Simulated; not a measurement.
We consider antifluorite Mg2Sn, described by r²SCAN (PAW).

Run with plane-wave cutoff 560 eV, 10×10×10 k mesh, Fermi–Dirac smearing 0.01 eV, scalar-relativistic PAW data made under PBE.

Properties against volume:

```csv
V (Å³/atom),P (GPa),direct gap at Γ (eV),smallest gap on the k mesh (eV)
24.211,3.23,2.395,0.308
24.726,2.04,2.264,0.269
25.241,0.97,2.137,0.232
25.757,0.00,2.014,0.197
26.272,-0.88,1.894,0.162
26.787,-1.67,1.778,0.128
27.302,-2.38,1.665,0.096
```

The fundamental gap (0.20 eV at the equilibrium volume, with added k points) lies elsewhere than Γ–Γ.

Measured, for comparison: band gap 0.36 eV (temperature not stated, not corrected to a static lattice, indirect, Γ–X; as tabulated in Ryu et al. (2019), arXiv:1905.06140).

Spin–orbit coupling is not included.

The program is a first-principles code.
